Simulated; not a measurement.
# BH₄ (doublet): one geometry, many settings at scale of all distances = 1.280

Aim: run BH₄ (doublet) at one geometry under a spread of methods and options, and see what each costs and gives.

The runs use an electronic-structure code, Gaussian basis; the settings change from run to run.

13 further runs of the same task are left out: 12 that didn't finish, 1 set aside as unsound or not needed.

## Step 1: What is computed

The geometry derives from a PBE0/def2-TZVP stationary point (not a proven minimum). All distances are scaled together.

5 atoms, charge 0, spin multiplicity 2.

Atoms are counted from 1 here; the program's logs count them from 0.

No contacts short enough for the rule that draws bonds.

## Step 2: CISD/6-31++G**

Contents of in.yaml:

```yaml
crystal:
  periodic: [false, false, false]
  atoms:
    - {symbol: B, position_ang: [0.000000, 0.000000, 0.000000]}
    - {symbol: H, position_ang: [0.530797, 1.039994, 1.037636]}
    - {symbol: H, position_ang: [-0.543139, -1.033848, 1.037390]}
    - {symbol: H, position_ang: [-0.528399, 1.035067, -1.043767]}
    - {symbol: H, position_ang: [0.540741, -1.041213, -1.031259]}
basis:
  gaussian: {orbitals: "6-31++G**", point_charges: [{charge: -0.50, position_ang: [4.983, -0.608, 0.636]}]}
magnetization: {spin_polarized: false, initial_magnetization: 1}
correlation: {active_space: {ras: {orbitals: [4, 1, 38], electrons: 9, max_holes: 2, max_particles: 2}, fixed_orbitals: true}}
accuracy: high
```

Launch:

```
$ dft run in.yaml --threads 1 --pin off --events-out ev --progress --plain --max-ram 2393MiB
```

Log:

```text
Functional definition: HF
  name "HF"
  cite "Fock, Z. Phys. 61, 126 (1930) doi:10.1007/BF01340294"
  parent pbe
  exchange = exact_x
  correlation = 0
912 factors; integrals over basis functions are off by at most 2.7e-9 eV
mean field evaluation 1: about -727.4611 eV, gradient 8.6e0 eV
mean field evaluation 2: about -727.4620 eV, gradient 8.6e0 eV
mean field evaluation 4: about -727.9809 eV, gradient 3.5e-1 eV
mean field evaluation 8: about -727.9816 eV, gradient 9.1e-5 eV
mean field evaluation 16: about -727.7669 eV, gradient 1.7e0 eV
mean field -727.98164451 eV, -26.7528319920 hartree, gradient 8.4e-8 eV, S^2 0.750000; 4 other end points of the search recorded, 0 dependent functions left out
reference -727.98164451 eV, -26.7528319920 hartree; 5, 4 occupied and 38, 39 virtual orbitals, 912 factors
state -732.01000189 eV, -26.9008713952 hartree
Total energy: -732.01000189 eV, -26.9008713952 hartree
```

It took 7.5 s on 1 thread of Intel Xeon at 2.50GHz, shared host.

From the report: 61,375 determinants.

## Step 3: MRCISD+Q(relaxed)(5,3)/cc-pVDZ

Contents of in.yaml:

```yaml
crystal:
  periodic: [false, false, false]
  atoms:
    - {symbol: B, position_ang: [0.000000, 0.000000, 0.000000]}
    - {symbol: H, position_ang: [0.530797, 1.039994, 1.037636]}
    - {symbol: H, position_ang: [-0.543139, -1.033848, 1.037390]}
    - {symbol: H, position_ang: [-0.528399, 1.035067, -1.043767]}
    - {symbol: H, position_ang: [0.540741, -1.041213, -1.031259]}
basis:
  gaussian: {orbitals: cc-pVDZ, fitting: {mean_field: def2-universal-jkfit}}
magnetization: {spin_polarized: false, initial_magnetization: 1}
correlation: {method: fic_mrcisd_q_relaxed, electrons: outside_noble_gas, active_space: {window: {electrons: 5, orbitals: 3}}}
```

Launched as before.

Log (excerpt; [...] marks lines left out):

```text
Functional definition: HF
  name "HF"
  cite "Fock, Z. Phys. 61, 126 (1930) doi:10.1007/BF01340294"
  parent pbe
[...]
147 factors; integrals over basis functions are off by at most 4.7e-1 eV
[...]
mean field -728.06667139 eV, -26.7559566722 hartree, gradient 1.6e-6 eV, S^2 0.750000; 2 other end points of the search recorded, 0 dependent functions left out
reference -728.06667139 eV, -26.7559566722 hartree; 5, 4 occupied and 29, 30 virtual orbitals, 147 factors
state -728.06667139 eV, -26.7559566722 hartree
contracted CI cycle   1: correlation 0.00000000 eV, 0.0000000000 hartree, residual 1.43e1 eV
contracted CI cycle   2: correlation -3.96543918 eV, -0.1457272019 hartree, residual 2.56e0 eV
contracted CI cycle   3: correlation -4.13489413 eV, -0.1519545567 hartree, residual 7.19e-1 eV
contracted CI cycle   4: correlation -4.14798361 eV, -0.1524355859 hartree, residual 2.09e-1 eV
contracted CI cycle   5: correlation -4.14897637 eV, -0.1524720694 hartree, residual 6.11e-2 eV
contracted CI cycle   6: correlation -4.14906524 eV, -0.1524753352 hartree, residual 2.07e-2 eV
contracted CI cycle   7: correlation -4.14907486 eV, -0.1524756887 hartree, residual 7.04e-3 eV
contracted CI cycle   8: correlation -4.14907598 eV, -0.1524757298 hartree, residual 2.45e-3 eV
contracted CI cycle   9: correlation -4.14907612 eV, -0.1524757349 hartree, residual 7.27e-4 eV
contracted CI cycle  10: correlation -4.14907613 eV, -0.1524757353 hartree, residual 2.04e-4 eV
state -728.06667139 eV, -26.7559566722 hartree; corrected -732.68253072 eV, -26.9255863741 hartree
WARN: 2 active orbitals are nearly empty or full. The corrections depend on them more than the energy does, and are more stable in an active space without them
Total energy: -732.68253072 eV, -26.9255863741 hartree
```

It took 1.6 s on 1 thread of Intel Xeon at 2.50GHz, shared host.

From the report: 1 determinant; active occupations 2.00, 2.00, 1.00. The report marks this result as in doubt.

## Step 4: NEVPT2(1,5)/6-31G

Edit in.yaml of step 3 so:

```diff
@@ -9,4 +9,4 @@
 basis:
-  gaussian: {orbitals: cc-pVDZ, fitting: {mean_field: def2-universal-jkfit}}
+  gaussian: {orbitals: 6-31G}
 magnetization: {spin_polarized: false, initial_magnetization: 1}
-correlation: {method: fic_mrcisd_q_relaxed, electrons: outside_noble_gas, active_space: {window: {electrons: 5, orbitals: 3}}}
+correlation: {method: sc_nevpt2, electrons: valence, active_space: {window: {electrons: 1, orbitals: 5}, states: [{multiplicity: 2, weights: [1, 1, 1]}]}}
```

The command is unchanged.

Log (excerpt; [...] marks lines left out):

```text
Functional definition: HF
  name "HF"
  cite "Fock, Z. Phys. 61, 126 (1930) doi:10.1007/BF01340294"
  parent pbe
[...]
406 factors; integrals over basis functions are off by at most 1.2e-7 eV
[...]
mean field -727.50659164 eV, -26.7353741209 hartree, gradient 2.7e-6 eV, S^2 0.750000; 2 other end points of the search recorded, 0 dependent functions left out
reference -727.50659164 eV, -26.7353741209 hartree; 5, 4 occupied and 12, 13 virtual orbitals, 406 factors
state -727.49905043 eV, -26.7350969868 hartree
state -721.10685734 eV, -26.5001882236 hartree
state -719.88612003 eV, -26.4553269546 hartree
state -727.49905043 eV, -26.7350969868 hartree; corrected -729.72272631 eV, -26.8168155680 hartree
state -721.10685734 eV, -26.5001882236 hartree; corrected -723.79829020 eV, -26.5990965569 hartree
state -719.88612003 eV, -26.4553269546 hartree; corrected -722.69939265 eV, -26.5587128165 hartree
WARN: 2 active orbitals are nearly empty or full. The corrections depend on them more than the energy does, and are more stable in an active space without them
Total energy: -725.40680305 eV, -26.6582083138 hartree
```

Wall time 1 s (1 thread of Intel Xeon at 2.50GHz, shared host).

From the report: 3 determinants; active occupations (of the averaged states) 0.33, 0.33, 0.33, 0.00, 0.00. The report marks this result as in doubt.

## Step 5: MP2 on ROHF/6-31G

Edit in.yaml of step 4 so:

```diff
@@ -9,4 +9,4 @@
 basis:
-  gaussian: {orbitals: 6-31G}
+  gaussian: {orbitals: 6-31G, point_charges: [{charge: -0.50, position_ang: [4.926, 0.104, -0.696]}]}
 magnetization: {spin_polarized: false, initial_magnetization: 1}
-correlation: {method: sc_nevpt2, electrons: valence, active_space: {window: {electrons: 1, orbitals: 5}, states: [{multiplicity: 2, weights: [1, 1, 1]}]}}
+correlation: {method: mp2, electrons: all}
```

Launched as before.

Log:

```text
Functional definition: HF
  name "HF"
  cite "Fock, Z. Phys. 61, 126 (1930) doi:10.1007/BF01340294"
  parent pbe
  exchange = exact_x
  correlation = 0
254 factors; integrals over basis functions are off by at most 2.7e-4 eV
mean field evaluation 1: about -727.0517 eV, gradient 8.4e0 eV
mean field evaluation 2: about -727.0491 eV, gradient 8.3e0 eV
mean field evaluation 4: about -727.5150 eV, gradient 7.8e-1 eV
mean field evaluation 8: about -727.5193 eV, gradient 2.3e-4 eV
mean field evaluation 16: about -727.2880 eV, gradient 1.8e0 eV
mean field -727.51928062 eV, -26.7358404325 hartree, gradient 2.1e-6 eV, S^2 0.750000; 4 other end points of the search recorded, 0 dependent functions left out
mean field evaluation 32: about -727.7995 eV, gradient 5.3e-2 eV
reference -727.51928062 eV, -26.7358404325 hartree; 5, 4 occupied and 12, 13 virtual orbitals, 254 factors
second order -2.25086527 eV of doubles, -0.07732706 eV of singles
Total energy: -729.84747295 eV, -26.8213999224 hartree
```

Run time: 1.1 s. Hardware: 1 thread of Intel Xeon at 2.50GHz, shared host.

## Step 6: HF/6-31G*

Edit in.yaml of step 5 so:

```diff
@@ -9,4 +9,5 @@
 basis:
-  gaussian: {orbitals: 6-31G, point_charges: [{charge: -0.50, position_ang: [4.926, 0.104, -0.696]}]}
-magnetization: {spin_polarized: false, initial_magnetization: 1}
-correlation: {method: mp2, electrons: all}
+  gaussian: {orbitals: "6-31G*"}
+magnetization: {spin_polarized: true, initial_magnetization: 1}
+hamiltonian: {xc: hf}
+output: {forces: true, orbitals: {seedname: orbitals}}
```

Same command.

Log (excerpt; [...] marks lines left out):

```text
Functional definition: HF
  name "HF"
  cite "Fock, Z. Phys. 61, 126 (1930) doi:10.1007/BF01340294"
  parent pbe
[...]
267 factors; integrals over basis functions are off by at most 1.1e-3 eV
[...]
mean field -728.05786746 eV, -26.7556331338 hartree, gradient 1.0e-5 eV, S^2 0.838610; 0 other end points of the search recorded, 0 dependent functions left out
[...]
reference -728.05786746 eV, -26.7556331338 hartree; 5, 4 occupied and 18, 19 virtual orbitals, 267 factors
Total energy: -728.05786746 eV, -26.7556331338 hartree
Atom 0 at     0.000000     0.000000     0.000000 Å, force    -0.000004     0.000000    -0.000000 eV/Å
Atom 1 at     0.530797     1.039994     1.037636 Å, force    -1.143164    -2.226604    -2.221604 eV/Å
Atom 2 at    -0.543139    -1.033848     1.037390 Å, force     1.169590     2.213447    -2.220998 eV/Å
Atom 3 at    -0.528399     1.035067    -1.043767 Å, force     1.138032    -2.216073     2.234732 eV/Å
Atom 4 at     0.540741    -1.041213    -1.031259 Å, force    -1.164454     2.229230     2.207871 eV/Å
Dipole moment:     0.000000    -0.000000     0.000000 e Å
```

Run time: 1 s. Hardware: 1 thread of Intel Xeon at 2.50GHz, shared host.

From the report: ⟨S²⟩ of the determinant 0.839 (pure doublet: 0.75).

## Step 7: MRCISD+Q(relaxed)(7,4)/6-31G

Edit in.yaml of step 6 so:

```diff
@@ -9,5 +9,5 @@
 basis:
-  gaussian: {orbitals: "6-31G*"}
-magnetization: {spin_polarized: true, initial_magnetization: 1}
-hamiltonian: {xc: hf}
-output: {forces: true, orbitals: {seedname: orbitals}}
+  gaussian: {orbitals: 6-31G}
+magnetization: {spin_polarized: false, initial_magnetization: 1}
+correlation: {method: fic_mrcisd_q_relaxed, electrons: outside_noble_gas, active_space: {window: {electrons: 7, orbitals: 4}}}
+accuracy: high
```

Launched as before.

Log (excerpt; [...] marks lines left out):

```text
Functional definition: HF
  name "HF"
  cite "Fock, Z. Phys. 61, 126 (1930) doi:10.1007/BF01340294"
  parent pbe
[...]
411 factors; integrals over basis functions are off by at most 9.1e-9 eV
[...]
mean field -727.50659163 eV, -26.7353741207 hartree, gradient 2.9e-8 eV, S^2 0.750000; 2 other end points of the search recorded, 0 dependent functions left out
reference -727.50659163 eV, -26.7353741207 hartree; 5, 4 occupied and 12, 13 virtual orbitals, 411 factors
state -727.50659163 eV, -26.7353741207 hartree
contracted CI cycle   1: correlation 0.00000000 eV, 0.0000000000 hartree, residual 1.08e1 eV
contracted CI cycle   2: correlation -2.86064542 eV, -0.1051267802 hartree, residual 2.47e0 eV
contracted CI cycle   3: correlation -3.05176290 eV, -0.1121502179 hartree, residual 6.84e-1 eV
contracted CI cycle   4: correlation -3.06470828 eV, -0.1126259518 hartree, residual 1.74e-1 eV
[...]
contracted CI cycle   7: correlation -3.06570905 eV, -0.1126627294 hartree, residual 2.99e-3 eV
contracted CI cycle   8: correlation -3.06570935 eV, -0.1126627408 hartree, residual 9.34e-4 eV
contracted CI cycle   9: correlation -3.06570938 eV, -0.1126627418 hartree, residual 3.29e-4 eV
contracted CI cycle  10: correlation -3.06570938 eV, -0.1126627419 hartree, residual 1.00e-4 eV
contracted CI cycle  11: correlation -3.06570938 eV, -0.1126627419 hartree, residual 2.64e-5 eV
contracted CI cycle  12: correlation -3.06570938 eV, -0.1126627419 hartree, residual 6.90e-6 eV
contracted CI cycle  13: correlation -3.06570938 eV, -0.1126627419 hartree, residual 2.13e-6 eV
contracted CI cycle  14: correlation -3.06570938 eV, -0.1126627419 hartree, residual 5.56e-7 eV
contracted CI cycle  15: correlation -3.06570938 eV, -0.1126627419 hartree, residual 1.35e-7 eV
state -727.50659163 eV, -26.7353741207 hartree; corrected -730.90676987 eV, -26.8603283664 hartree
Total energy: -730.90676987 eV, -26.8603283664 hartree
```

It took 2.5 s on 1 thread of Intel Xeon at 2.50GHz, shared host.

From the report: 2 determinants; active occupations 2.00, 2.00, 2.00, 1.00.

## Step 8: CCSD(T) on ROHF/STO-3G

Edit in.yaml of step 7 so:

```diff
@@ -9,5 +9,5 @@
 basis:
-  gaussian: {orbitals: 6-31G}
+  gaussian: {orbitals: STO-3G}
 magnetization: {spin_polarized: false, initial_magnetization: 1}
-correlation: {method: fic_mrcisd_q_relaxed, electrons: outside_noble_gas, active_space: {window: {electrons: 7, orbitals: 4}}}
-accuracy: high
+correlation: {method: ccsd_t, electrons: all, diis_vectors: 2}
+scf: {lower_state_search: full}
```

Launched as before.

Log (excerpt; [...] marks lines left out):

```text
Functional definition: HF
  name "HF"
  cite "Fock, Z. Phys. 61, 126 (1930) doi:10.1007/BF01340294"
  parent pbe
[...]
114 factors; integrals over basis functions are off by at most 6.0e-6 eV
[...]
mean field -716.31497147 eV, -26.3240896657 hartree, gradient 9.1e-7 eV, S^2 0.750000; 7 other end points of the search recorded, 0 dependent functions left out
determinant -716.31497147 eV, -26.3240896657 hartree, with singles and doubles -719.82205907 eV, -26.4529727580 hartree
determinant -713.72826176 eV, -26.2290298374 hartree, with singles and doubles -717.65574093 eV, -26.3733620347 hartree
reference -716.31497147 eV, -26.3240896657 hartree; 5, 4 occupied and 4, 5 virtual orbitals, 114 factors
second order -2.08638146 eV of doubles, -0.09364918 eV of singles
cycle   1  -3.50825233 eV  change   -1.2e-3 eV  update   5.0e-4
[...]
cycle   7  -3.50913341 eV  change   -4.8e-6 eV  update   1.2e-6
perturbative correction -0.06688692 eV, -0.0024580490 hartree
Total energy: -719.89099180 eV, -26.4555059889 hartree
```

It took 1.9 s on 1 thread of Intel Xeon at 2.50GHz, shared host.

From the report: correlation -3.5760 eV; T1 0.024; largest double amplitude 0.09.

## Step 9: MRCISD+Q(relaxed)(1,5)/6-31G

Edit in.yaml of step 8 so:

```diff
@@ -9,5 +9,4 @@
 basis:
-  gaussian: {orbitals: STO-3G}
+  gaussian: {orbitals: 6-31G, point_charges: [{charge: -1.00, position_ang: [3.583, 0.254, 0.107]}]}
 magnetization: {spin_polarized: false, initial_magnetization: 1}
-correlation: {method: ccsd_t, electrons: all, diis_vectors: 2}
-scf: {lower_state_search: full}
+correlation: {method: fic_mrcisd_q_relaxed, electrons: outside_noble_gas, active_space: {window: {electrons: 1, orbitals: 5}}}
```

Launched as before.

Log (excerpt; [...] marks lines left out):

```text
Functional definition: HF
  name "HF"
  cite "Fock, Z. Phys. 61, 126 (1930) doi:10.1007/BF01340294"
  parent pbe
[...]
254 factors; integrals over basis functions are off by at most 2.7e-4 eV
[...]
mean field -727.64214279 eV, -26.7403555340 hartree, gradient 2.3e-6 eV, S^2 0.750000; 2 other end points of the search recorded, 0 dependent functions left out
reference -727.64214279 eV, -26.7403555340 hartree; 5, 4 occupied and 12, 13 virtual orbitals, 254 factors
state -727.64214279 eV, -26.7403555340 hartree
contracted CI cycle   1: correlation 0.00000000 eV, 0.0000000000 hartree, residual 1.08e1 eV
contracted CI cycle   2: correlation -2.79624495 eV, -0.1027601067 hartree, residual 2.69e0 eV
contracted CI cycle   3: correlation -3.02902171 eV, -0.1113144947 hartree, residual 8.99e-1 eV
contracted CI cycle   4: correlation -3.05350239 eV, -0.1122141430 hartree, residual 2.79e-1 eV
contracted CI cycle   5: correlation -3.05695560 eV, -0.1123410464 hartree, residual 1.28e-1 eV
contracted CI cycle   6: correlation -3.05756572 eV, -0.1123634679 hartree, residual 5.05e-2 eV
contracted CI cycle   7: correlation -3.05766041 eV, -0.1123669474 hartree, residual 1.64e-2 eV
contracted CI cycle   8: correlation -3.05766873 eV, -0.1123672532 hartree, residual 5.58e-3 eV
contracted CI cycle   9: correlation -3.05766995 eV, -0.1123672982 hartree, residual 2.44e-3 eV
contracted CI cycle  10: correlation -3.05767025 eV, -0.1123673090 hartree, residual 1.30e-3 eV
state -727.64214279 eV, -26.7403555340 hartree; corrected -731.03166306 eV, -26.8649181065 hartree
WARN: 4 active orbitals are nearly empty or full. The corrections depend on them more than the energy does, and are more stable in an active space without them
Total energy: -731.03166306 eV, -26.8649181065 hartree
```

It took 2.1 s on 1 thread of Intel Xeon at 2.50GHz, shared host.

From the report: 5 determinants; active occupations 1.00, 0.00, 0.00, 0.00, 0.00. The report marks this result as in doubt.

## Step 10: NEVPT4(SD)(7,7)/6-31G

Contents of in.yaml:

```yaml
crystal:
  periodic: [false, false, false]
  atoms:
    - {symbol: B, position_ang: [0.000000, 0.000000, 0.000000]}
    - {symbol: H, position_ang: [0.530797, 1.039994, 1.037636]}
    - {symbol: H, position_ang: [-0.543139, -1.033848, 1.037390]}
    - {symbol: H, position_ang: [-0.528399, 1.035067, -1.043767]}
    - {symbol: H, position_ang: [0.540741, -1.041213, -1.031259]}
basis:
  gaussian: {orbitals: 6-31G}
magnetization: {spin_polarized: false, initial_magnetization: 1}
correlation: {method: fic_nevpt4_sd, electrons: all, active_space: {window: {electrons: 7, orbitals: 7}, states: [{multiplicity: 2, weights: [1, 1, 1]}], root: 1}}
```

Same command.

Log (excerpt; [...] marks lines left out):

```text
Functional definition: HF
  name "HF"
  cite "Fock, Z. Phys. 61, 126 (1930) doi:10.1007/BF01340294"
  parent pbe
[...]
406 factors; integrals over basis functions are off by at most 1.2e-7 eV
[...]
mean field -727.50659164 eV, -26.7353741209 hartree, gradient 2.7e-6 eV, S^2 0.750000; 2 other end points of the search recorded, 0 dependent functions left out
reference -727.50659164 eV, -26.7353741209 hartree; 5, 4 occupied and 12, 13 virtual orbitals, 406 factors
state -729.52813630 eV, -26.8096645171 hartree
state -727.57804632 eV, -26.7380000323 hartree
state -727.50183637 eV, -26.7351993681 hartree
state -729.52813630 eV, -26.8096645171 hartree; corrected -730.81520403 eV, -26.8569633838 hartree
state -727.57804632 eV, -26.7380000323 hartree; corrected -728.88178335 eV, -26.7859114844 hartree
state -727.50183637 eV, -26.7351993681 hartree; corrected -728.89655689 eV, -26.7864544018 hartree
Total energy: -728.88178335 eV, -26.7859114844 hartree
```

Wall time 15 s (1 thread of Intel Xeon at 2.50GHz, shared host).

From the report: 625 determinants; active occupations (of the averaged states) 1.96, 1.65, 1.62, 1.58, 0.08, 0.06, 0.04.

## Step 11: The runs in one table

Where basis and cores are those of an earlier FCI/6-31G run (-730.8907 eV), and the state is the same kind, the miss against it is given. † marks a result that the program doubts.

```tsv
level	correlated	functions	energy (eV)	from FCI (meV)	time
CISD/6-31++G** (beside a point charge)	all	43	-732.0100		7.5 s
MRCISD+Q(relaxed)(5,3)/cc-pVDZ †	outside noble gas	34	-732.6825		1.6 s
NEVPT2(1,5)/6-31G (mean of several states) †	valence	17	-725.4068		1 s
MP2 on ROHF/6-31G (beside a point charge)	all	17	-729.8475		1.1 s
HF/6-31G*		23	-728.0579		1 s
MRCISD+Q(relaxed)(7,4)/6-31G	outside noble gas	17	-730.9068	-16.1	2.5 s
CCSD(T) on ROHF/STO-3G	all	9	-719.8910		1.9 s
MRCISD+Q(relaxed)(1,5)/6-31G (beside a point charge) †	outside noble gas	17	-731.0317		2.1 s
NEVPT4(SD)(7,7)/6-31G (excited root 1 of an average)	all	17	-728.8818		15 s
```

## Step 12: What came out

| quantity | value |
| --- | --- |
| runs | 9 |
| quickest | HF/6-31G*, 1 s |
| slowest | NEVPT4(SD)(7,7)/6-31G (excited root 1 of an average), 15 s |

Total energies in different bases, with other cores or another treatment of relativity can't be set against each other. NEVPT4(SD)(7,7)/6-31G (excited root 1 of an average) took 15 times as long as HF/6-31G*; the jobs differ in more than the method.
